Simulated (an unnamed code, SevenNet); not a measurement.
Ladder of methods for the formation enthalpy of zinc-blende GaP

Reference value: -0.531 ± 0.04 eV/atom (measured, 298 K, copied from a table, unchecked, not corrected to a static lattice, sources range from -0.531 to -0.456; as tabulated in Wang et al. (2021), doi:10.1038/s41598-021-94550-5).

### Question
What do SevenNet-0, LDA, PBE, PBEsol, PBE-D3(BJ), PBE-D4, rVV10, r²SCAN, r²SCAN-D4, r²SCAN+rVV10, HSE06, PBE0 give, and how far is each from the reference?

### Answer

```json
[
 {"level (code)": "SevenNet-0 (SevenNet)", "value (eV/atom)": "-0.422", "difference (eV/atom)": "+0.109"},
 {"level (code)": "LDA (unnamed code)", "value (eV/atom)": "-0.414", "difference (eV/atom)": "+0.117"},
 {"level (code)": "PBE (unnamed code)", "value (eV/atom)": "-0.432", "difference (eV/atom)": "+0.099"},
 {"level (code)": "PBEsol (unnamed code)", "value (eV/atom)": "-0.409", "difference (eV/atom)": "+0.122"},
 {"level (code)": "PBE-D3(BJ) (unnamed code)", "value (eV/atom)": "-0.415", "difference (eV/atom)": "+0.116"},
 {"level (code)": "PBE-D4 (unnamed code)", "value (eV/atom)": "-0.415", "difference (eV/atom)": "+0.116"},
 {"level (code)": "rVV10 (unnamed code)", "value (eV/atom)": "-0.424", "difference (eV/atom)": "+0.107"},
 {"level (code)": "r²SCAN (unnamed code)", "value (eV/atom)": "-0.526", "difference (eV/atom)": "+0.005"},
 {"level (code)": "r²SCAN-D4 (unnamed code)", "value (eV/atom)": "-0.525", "difference (eV/atom)": "+0.006"},
 {"level (code)": "r²SCAN+rVV10 (unnamed code)", "value (eV/atom)": "-0.515", "difference (eV/atom)": "+0.016"},
 {"level (code)": "HSE06 (unnamed code)", "value (eV/atom)": "-0.521", "difference (eV/atom)": "+0.010"},
 {"level (code)": "PBE0 (unnamed code)", "value (eV/atom)": "-0.536", "difference (eV/atom)": "-0.005"}
]
```

These differences don't rank the levels by accuracy. The calculations count from black P, while thermochemical tables mostly take white P, which lies higher in energy. Counted from white P, the calculated values would be more negative, by an amount that can be as large as the differences shown. A small difference here can therefore be a coincidence of the two reference phases.

The reference has no zero-point or thermal correction, while the calculations are for a static lattice, so the differences are not the levels' errors alone.  SevenNet-0, LDA, PBE, PBEsol, PBE-D3(BJ), PBE-D4, rVV10, r²SCAN, r²SCAN-D4, r²SCAN+rVV10, HSE06, PBE0: an element's reference phase differs from the standard state of thermochemical tables. HSE06, PBE0: hybrids on metals are sensitive to the k mesh and can open a false gap. Values are at the level's own relaxed cell; PBE0 at the r²SCAN cell. The unnamed code's density-functional and Hartree–Fock values are scalar-relativistic unless marked +SOC, with PAW data made under PBE.

Machine-learned potentials (SevenNet-0) are trained on DFT data, which may include these solids.

Differences are worked out from the printed values.

The unnamed code is a program for electronic structure.
